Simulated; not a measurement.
**H2S (triplet): correlated methods under varied settings at distance H1–H2 along a hydrogen transfer = 1.190 Å**

Aim: run H2S (triplet) at one geometry under a spread of methods and options, and see what each costs and gives.

Method: the settings change from run to run; program: unnamed code, Gaussian basis.

8 further runs of the same task are left out: 1 for a mislabelled method, 6 that didn't finish, 1 set aside as unsound or not needed.

## Step 1: The system

The geometry derives from fragments relaxed apart (PBE0/def2-TZVP) and kept rigid, so it is no stationary point. A hydrogen atom is moved between rigid fragments.

3 atoms, charge 0, spin multiplicity 3.

Atoms are counted from 1 here; the program's logs count them from 0.

Bond lengths: H2–S3 1.558 Å.

## Step 2: CASCI(4,6)/6-31G*

File in.yaml:

```yaml
crystal:
  periodic: [false, false, false]
  atoms:
    - {symbol: H, position_ang: [0.000000, 0.000000, -1.312667]}
    - {symbol: H, position_ang: [0.000000, 0.000000, -0.122667]}
    - {symbol: S, position_ang: [0.000000, 0.000000, 1.435333]}
basis:
  gaussian: {orbitals: "6-31G*"}
magnetization: {spin_polarized: false, initial_magnetization: 2}
correlation: {active_space: {window: {electrons: 4, orbitals: 6}, fixed_orbitals: true, states: [{multiplicity: 3, weights: [0.5, 1, 0.5]}]}}
accuracy: high
```

Launch:

```
$ dft run in.yaml --threads 1 --pin off --events-out ev --progress --plain --max-ram 2393MiB
```

Standard output:

```text
Functional definition: HF
  name "HF"
  cite "Fock, Z. Phys. 61, 126 (1930) doi:10.1007/BF01340294"
  parent pbe
  exchange = exact_x
  correlation = 0
363 factors; integrals over basis functions are off by at most 3.3e-9 eV
mean field evaluation 1: about -10844.1111 eV, gradient 7.0e0 eV
mean field evaluation 2: about -10844.1138 eV, gradient 7.0e0 eV
mean field evaluation 4: about -10844.5075 eV, gradient 1.2e0 eV
mean field evaluation 8: about -10844.5721 eV, gradient 1.1e-1 eV
mean field evaluation 16: about -10843.0757 eV, gradient 4.2e0 eV
mean field evaluation 32: about -10844.5722 eV, gradient 1.5e-8 eV
mean field -10844.57220355 eV, -398.5306777654 hartree, gradient 4.1e-8 eV, S^2 2.000000; 6 other end points of the search recorded, 0 dependent functions left out
reference -10844.57220355 eV, -398.5306777654 hartree; 10, 8 occupied and 13, 15 virtual orbitals, 363 factors
state -10844.69165383 eV, -398.5350674822 hartree
state -10844.60908612 eV, -398.5320331748 hartree
state -10842.49678295 eV, -398.4544074650 hartree
Total energy: -10844.10165225 eV, -398.5133853242 hartree
```

Run time: 0.18 s. Hardware: 1 thread of Arm Neoverse V2, shared host.

From the report: 48 determinants; active occupations (of the averaged states) 1.50, 1.25, 1.21, 0.05, 0.00, 0.00.

## Step 3: MRCISD+Q(4,3)/6-31G

File in.yaml:

```yaml
crystal:
  periodic: [false, false, false]
  atoms:
    - {symbol: H, position_ang: [0.000000, 0.000000, -1.312667]}
    - {symbol: H, position_ang: [0.000000, 0.000000, -0.122667]}
    - {symbol: S, position_ang: [0.000000, 0.000000, 1.435333]}
basis:
  gaussian: {orbitals: 6-31G, point_charges: [{charge: -0.50, position_ang: [4.452, 0.622, -0.730]}]}
magnetization: {spin_polarized: false, initial_magnetization: 2}
correlation: {method: fic_mrcisd_q, electrons: outside_noble_gas, active_space: {window: {electrons: 4, orbitals: 3}}}
scf: {lower_state_search: off}
```

The command is unchanged.

Standard output (excerpt; [...] marks lines left out):

```text
Functional definition: HF
  name "HF"
  cite "Fock, Z. Phys. 61, 126 (1930) doi:10.1007/BF01340294"
  parent pbe
[...]
204 factors; integrals over basis functions are off by at most 6.0e-4 eV
[...]
mean field -10844.31110579 eV, -398.5210825999 hartree, gradient 3.0e-6 eV, S^2 2.000000; 0 other end points of the search recorded, 0 dependent functions left out
reference -10844.31110579 eV, -398.5210825999 hartree; 10, 8 occupied and 7, 9 virtual orbitals, 204 factors
state -10844.31110579 eV, -398.5210825999 hartree
contracted CI cycle   1: correlation 0.00000000 eV, 0.0000000000 hartree, residual 8.39e0 eV
contracted CI cycle   2: correlation -1.63124417 eV, -0.0599471174 hartree, residual 1.77e0 eV
contracted CI cycle   3: correlation -1.73793938 eV, -0.0638680941 hartree, residual 7.41e-1 eV
contracted CI cycle   4: correlation -1.75564617 eV, -0.0645188068 hartree, residual 3.01e-1 eV
contracted CI cycle   5: correlation -1.75929026 eV, -0.0646527244 hartree, residual 1.63e-1 eV
contracted CI cycle   6: correlation -1.76005570 eV, -0.0646808541 hartree, residual 5.45e-2 eV
contracted CI cycle   7: correlation -1.76012770 eV, -0.0646835000 hartree, residual 1.54e-2 eV
contracted CI cycle   8: correlation -1.76013306 eV, -0.0646836971 hartree, residual 4.43e-3 eV
contracted CI cycle   9: correlation -1.76013345 eV, -0.0646837112 hartree, residual 1.20e-3 eV
state -10844.31110579 eV, -398.5210825999 hartree; corrected -10846.18898162 eV, -398.5900932638 hartree
WARN: 1 active orbitals are nearly empty or full. The corrections depend on them more than the energy does, and are more stable in an active space without them
Total energy: -10846.18898162 eV, -398.5900932638 hartree
Checks for a lower state left out: stability, starts, cluster_reference, orbital_swaps, neighbouring_geometries, increment
```

Wall time 0.18 s (1 thread of Arm Neoverse V2, shared host).

From the report: 9 determinants; active occupations 2.00, 1.00, 1.00. The report marks this result as in doubt.

## Step 4: CISD/aug-cc-pVDZ

File in.yaml:

```yaml
crystal:
  periodic: [false, false, false]
  atoms:
    - {symbol: H, position_ang: [0.000000, 0.000000, -1.312667]}
    - {symbol: H, position_ang: [0.000000, 0.000000, -0.122667]}
    - {symbol: S, position_ang: [0.000000, 0.000000, 1.435333]}
basis:
  gaussian: {orbitals: aug-cc-pVDZ}
magnetization: {spin_polarized: false, initial_magnetization: 2}
correlation: {active_space: {ras: {orbitals: [3, 2, 35], electrons: 8, max_holes: 2, max_particles: 2}, fixed_orbitals: true}}
output: {forces: true}
```

Launched as before.

Standard output (excerpt; [...] marks lines left out):

```text
Functional definition: HF
  name "HF"
  cite "Fock, Z. Phys. 61, 126 (1930) doi:10.1007/BF01340294"
  parent pbe
[...]
450 factors; integrals over basis functions are off by at most 1.2e-3 eV
[...]
mean field -10845.39031612 eV, -398.5607428480 hartree, gradient 2.2e-6 eV, S^2 2.000000; 6 other end points of the search recorded, 0 dependent functions left out
reference -10845.39031612 eV, -398.5607428480 hartree; 10, 8 occupied and 35, 37 virtual orbitals, 450 factors
state -10849.74027565 eV, -398.7206009120 hartree
[...]
Total energy: -10849.74027565 eV, -398.7206009120 hartree
Atom 0 at     0.000000     0.000000    -1.312667 Å, force    -0.000000    -0.000000     1.017041 eV/Å
Atom 1 at     0.000000     0.000000    -0.122667 Å, force    -0.000000     0.000000     0.075607 eV/Å
Atom 2 at     0.000000     0.000000     1.435333 Å, force     0.000000    -0.000000    -1.092648 eV/Å
Dipole moment:    -0.000000    -0.000000    -0.147762 e Å
```

It took 2.2 s on 1 thread of Arm Neoverse V2, shared host.

From the report: 26,718 determinants.

## Step 5: CASSCF(2,3)/def2-mTZVP

File in.yaml:

```yaml
crystal:
  periodic: [false, false, false]
  atoms:
    - {symbol: H, position_ang: [0.000000, 0.000000, -1.312667]}
    - {symbol: H, position_ang: [0.000000, 0.000000, -0.122667]}
    - {symbol: S, position_ang: [0.000000, 0.000000, 1.435333]}
basis:
  gaussian: {orbitals: def2-mTZVP, point_charges: [{charge: -1.00, position_ang: [2.757, -0.574, 0.777]}]}
magnetization: {spin_polarized: false, initial_magnetization: 2}
correlation: {active_space: {window: {electrons: 2, orbitals: 3}}}
output: {forces: true}
```

The command is unchanged.

Standard output (excerpt; [...] marks lines left out):

```text
Functional definition: HF
  name "HF"
  cite "Fock, Z. Phys. 61, 126 (1930) doi:10.1007/BF01340294"
  parent pbe
[...]
266 factors; integrals over basis functions are off by at most 7.6e-4 eV
[...]
mean field -10845.61971848 eV, -398.5691732289 hartree, gradient 4.0e-6 eV, S^2 2.000000; 8 other end points of the search recorded, 0 dependent functions left out
reference -10845.61971848 eV, -398.5691732289 hartree; 10, 8 occupied and 18, 20 virtual orbitals, 266 factors
state -10845.61971848 eV, -398.5691732289 hartree
[...]
Total energy: -10845.61971848 eV, -398.5691732289 hartree
Atom 0 at     0.000000     0.000000    -1.312667 Å, force     0.021169    -0.004407     0.047625 eV/Å
Atom 1 at     0.000000     0.000000    -0.122667 Å, force     0.146702    -0.030543     2.359836 eV/Å
Atom 2 at     0.000000     0.000000     1.435333 Å, force     0.247454    -0.051519    -2.402633 eV/Å
Dipole moment:     0.140701    -0.029294    -0.201512 e Å
```

Run time: 0.36 s. Hardware: 1 thread of Arm Neoverse V2, shared host.

From the report: 9 determinants; active occupations 1.00, 1.00, 0.00. With so small a space the active step adds no correlation: the energy is the mean field's.

## Step 6: NEVPT2(4,4)/6-31G*

File in.yaml:

```yaml
crystal:
  periodic: [false, false, false]
  atoms:
    - {symbol: H, position_ang: [0.000000, 0.000000, -1.312667]}
    - {symbol: H, position_ang: [0.000000, 0.000000, -0.122667]}
    - {symbol: S, position_ang: [0.000000, 0.000000, 1.435333]}
basis:
  gaussian: {orbitals: "6-31G*"}
magnetization: {spin_polarized: false, initial_magnetization: 2}
correlation: {method: sc_nevpt2, electrons: outside_noble_gas, active_space: {window: {electrons: 4, orbitals: 4}, states: [{multiplicity: 3, weights: [1, 1, 0.5]}]}}
```

Launched as before.

Standard output (excerpt; [...] marks lines left out):

```text
Functional definition: HF
  name "HF"
  cite "Fock, Z. Phys. 61, 126 (1930) doi:10.1007/BF01340294"
  parent pbe
[...]
360 factors; integrals over basis functions are off by at most 1.2e-7 eV
[...]
mean field -10844.57220354 eV, -398.5306777650 hartree, gradient 2.7e-6 eV, S^2 2.000000; 6 other end points of the search recorded, 0 dependent functions left out
reference -10844.57220354 eV, -398.5306777650 hartree; 10, 8 occupied and 13, 15 virtual orbitals, 360 factors
state -10844.56599307 eV, -398.5304495346 hartree
state -10844.56599307 eV, -398.5304495346 hartree
state -10843.42066080 eV, -398.4883593498 hartree
state -10844.56599307 eV, -398.5304495346 hartree; corrected -10847.68070024 eV, -398.6449129117 hartree
state -10844.56599307 eV, -398.5304495346 hartree; corrected -10847.68070024 eV, -398.6449129117 hartree
state -10843.42066080 eV, -398.4883593498 hartree; corrected -10846.23142508 eV, -398.5916530319 hartree
Total energy: -10847.39084521 eV, -398.6342609358 hartree
```

Wall time 0.27 s (1 thread of Arm Neoverse V2, shared host).

From the report: 8 determinants; active occupations (of the averaged states) 1.40, 1.40, 1.16, 0.04.

## Step 7: MRCISD+Q(relaxed)(4,8)/6-31G

File in.yaml:

```yaml
crystal:
  periodic: [false, false, false]
  atoms:
    - {symbol: H, position_ang: [0.000000, 0.000000, -1.312667]}
    - {symbol: H, position_ang: [0.000000, 0.000000, -0.122667]}
    - {symbol: S, position_ang: [0.000000, 0.000000, 1.435333]}
basis:
  gaussian: {orbitals: 6-31G}
magnetization: {spin_polarized: false, initial_magnetization: 2}
correlation: {method: fic_mrcisd_q_relaxed, electrons: all, active_space: {window: {electrons: 4, orbitals: 8}}}
accuracy: high
```

Launched as before.

Standard output (excerpt; [...] marks lines left out):

```text
Functional definition: HF
  name "HF"
  cite "Fock, Z. Phys. 61, 126 (1930) doi:10.1007/BF01340294"
  parent pbe
[...]
330 factors; integrals over basis functions are off by at most 4.0e-9 eV
[...]
mean field -10844.26185629 eV, -398.5192727139 hartree, gradient 5.3e-8 eV, S^2 2.000000; 6 other end points of the search recorded, 0 dependent functions left out
reference -10844.26185629 eV, -398.5192727139 hartree; 10, 8 occupied and 7, 9 virtual orbitals, 330 factors
state -10845.36197742 eV, -398.5597014197 hartree
contracted CI cycle   1: correlation -0.00000000 eV, -0.0000000000 hartree, residual 7.86e0 eV
contracted CI cycle   2: correlation -0.76553338 eV, -0.0281328328 hartree, residual 1.64e0 eV
contracted CI cycle   3: correlation -0.79901341 eV, -0.0293632011 hartree, residual 3.83e-1 eV
contracted CI cycle   4: correlation -0.80140349 eV, -0.0294510351 hartree, residual 1.59e-1 eV
contracted CI cycle   5: correlation -0.80176086 eV, -0.0294641681 hartree, residual 4.34e-2 eV
contracted CI cycle   6: correlation -0.80179901 eV, -0.0294655700 hartree, residual 1.85e-2 eV
contracted CI cycle   7: correlation -0.80180446 eV, -0.0294657705 hartree, residual 6.26e-3 eV
contracted CI cycle   8: correlation -0.80180522 eV, -0.0294657983 hartree, residual 2.75e-3 eV
contracted CI cycle   9: correlation -0.80180535 eV, -0.0294658032 hartree, residual 9.94e-4 eV
contracted CI cycle  10: correlation -0.80180537 eV, -0.0294658038 hartree, residual 3.32e-4 eV
contracted CI cycle  11: correlation -0.80180537 eV, -0.0294658039 hartree, residual 1.11e-4 eV
contracted CI cycle  12: correlation -0.80180537 eV, -0.0294658039 hartree, residual 4.38e-5 eV
contracted CI cycle  13: correlation -0.80180537 eV, -0.0294658039 hartree, residual 1.61e-5 eV
state -10845.36197742 eV, -398.5597014197 hartree; corrected -10846.17817411 eV, -398.5896960950 hartree
Total energy: -10846.17817411 eV, -398.5896960950 hartree
```

Wall time 3.4 s (1 thread of Arm Neoverse V2, shared host).

From the report: 384 determinants; active occupations 1.94, 1.00, 1.00, 0.05, 0.00, 0.00, 0.00, 0.00.

## Step 8: CASCI(8,5)/STO-3G

File in.yaml:

```yaml
crystal:
  periodic: [false, false, false]
  atoms:
    - {symbol: H, position_ang: [0.000000, 0.000000, -1.312667]}
    - {symbol: H, position_ang: [0.000000, 0.000000, -0.122667]}
    - {symbol: S, position_ang: [0.000000, 0.000000, 1.435333]}
basis:
  gaussian: {orbitals: STO-3G, point_charges: [{charge: 1.00, position_ang: [3.268, -0.684, 0.343]}]}
magnetization: {spin_polarized: false, initial_magnetization: 2}
correlation: {active_space: {window: {electrons: 8, orbitals: 5}, fixed_orbitals: true}}
output: {forces: true}
```

Launched as before.

Standard output (excerpt; [...] marks lines left out):

```text
Functional definition: HF
  name "HF"
  cite "Fock, Z. Phys. 61, 126 (1930) doi:10.1007/BF01340294"
  parent pbe
[...]
115 factors; integrals over basis functions are off by at most 3.1e-5 eV
[...]
mean field -10725.38400569 eV, -394.1505922828 hartree, gradient 1.5e-6 eV, S^2 2.000000; 7 other end points of the search recorded, 0 dependent functions left out
reference -10725.38400569 eV, -394.1505922828 hartree; 10, 8 occupied and 1, 3 virtual orbitals, 115 factors
state -10725.38400569 eV, -394.1505922828 hartree
[...]
Total energy: -10725.38400569 eV, -394.1505922828 hartree
Atom 0 at     0.000000     0.000000    -1.312667 Å, force     0.001285    -0.000269     1.196383 eV/Å
Atom 1 at     0.000000     0.000000    -0.122667 Å, force    -0.114653     0.023997     1.855741 eV/Å
Atom 2 at     0.000000     0.000000     1.435333 Å, force     0.167949    -0.035152    -3.123947 eV/Å
Dipole moment:    -0.003896     0.000815    -0.096922 e Å
```

Run time: 0.09 s. Hardware: 1 thread of Arm Neoverse V2, shared host.

From the report: 25 determinants; active occupations 2.00, 2.00, 2.00, 1.00, 1.00. With so small a space the active step adds no correlation: the energy is the mean field's.

## Step 9: CCSD/cc-pVTZ

File in.yaml:

```yaml
crystal:
  periodic: [false, false, false]
  atoms:
    - {symbol: H, position_ang: [0.000000, 0.000000, -1.312667]}
    - {symbol: H, position_ang: [0.000000, 0.000000, -0.122667]}
    - {symbol: S, position_ang: [0.000000, 0.000000, 1.435333]}
basis:
  gaussian: {orbitals: cc-pVTZ}
magnetization: {spin_polarized: false, initial_magnetization: 2}
hamiltonian: {xc: {name: PBE}}
correlation: {method: ccsd, electrons: outside_noble_gas, diis_vectors: 12}
accuracy: high
output: {forces: true}
```

Launched as before.

Standard output (excerpt; [...] marks lines left out):

```text
Functional definition: PBE
  name "PBE"
  cite "Perdew, Burke & Ernzerhof, Phys. Rev. Lett. 77, 3865 (1996) doi:10.1103/PhysRevLett.77.3865"
  parent pbe
[...]
825 factors; integrals over basis functions are off by at most 4.0e-9 eV
[...]
mean field -10859.59884918 eV, -399.0828968068 hartree, gradient 2.0e-8 eV, S^2 2.000000; 8 other end points of the search recorded, 0 dependent functions left out
[...]
5 core orbitals not correlated: weight in the atoms' cores, before any rotation towards them, 1.000 or more for the frozen orbitals, at most 0.000 for the correlated occupied ones
reference -10845.34487057 eV, -398.5590727547 hartree; 5, 3 occupied and 52, 54 virtual orbitals, 825 factors
second order -4.75797046 eV of doubles, -0.34268785 eV of singles
cycle   1  -5.52942339 eV  change   -4.2e-1 eV  update   5.1e-2
[...]
cycle  22  -5.72475057 eV  change   8.5e-11 eV  update  4.8e-10
[...]
Total energy: -10851.06962114 eV, -398.7694534576 hartree
Atom 0 at     0.000000     0.000000    -1.312667 Å, force    -0.000000    -0.000000     1.107193 eV/Å
Atom 1 at     0.000000     0.000000    -0.122667 Å, force    -0.000000    -0.000000    -0.094320 eV/Å
Atom 2 at     0.000000     0.000000     1.435333 Å, force    -0.000000     0.000000    -1.012874 eV/Å
Dipole moment:    -0.000000    -0.000000    -0.148820 e Å
```

Run time: 20 s. Hardware: 1 thread of Arm Neoverse V2, shared host; peak memory 0.36 GiB.

From the report: correlation -5.7248 eV; T1 0.028; largest double amplitude 0.08. The orbitals are Kohn-Sham ones, so correlation energy and T1 don't compare with those on Hartree-Fock orbitals.

## Step 10: The runs in one table

Where basis and cores are those of an earlier UCCSDT(Q)/cc-pVTZ run (-10851.4231 eV), and the state is the same kind, the miss against it is given. † marks a result that the program doubts.

```tsv
level	correlated	functions	energy (eV)	from UCCSDT(Q) (meV)	time
CASCI(4,6)/6-31G* (mean of several states)		23	-10844.1017		0.18 s
MRCISD+Q(4,3)/6-31G (beside a point charge) †	outside noble gas	17	-10846.1890		0.18 s
CISD/aug-cc-pVDZ	valence	45	-10849.7403		2.2 s
CASSCF(2,3)/def2-mTZVP (beside a point charge)		28	-10845.6197		0.36 s
NEVPT2(4,4)/6-31G* (mean of several states)	outside noble gas	23	-10847.3908		0.27 s
MRCISD+Q(relaxed)(4,8)/6-31G	all	17	-10846.1782		3.4 s
CASCI(8,5)/STO-3G (beside a point charge)		11	-10725.3840		0.09 s
CCSD/cc-pVTZ (on PBE orbitals)	outside noble gas	62	-10851.0696	353.5	20 s
```

## Step 11: Results

| quantity | value |
| --- | --- |
| runs | 8 |
| quickest | CASCI(8,5)/STO-3G (beside a point charge), 0.09 s |
| slowest | CCSD/cc-pVTZ (on PBE orbitals), 20 s |

In words: Total energies in different bases, with other cores or another treatment of relativity can't be set against each other. CCSD/cc-pVTZ (on PBE orbitals) took 217 times as long as CASCI(8,5)/STO-3G (beside a point charge); the jobs differ in more than the method. Cores frozen from Kohn-Sham orbitals shift the total energy.
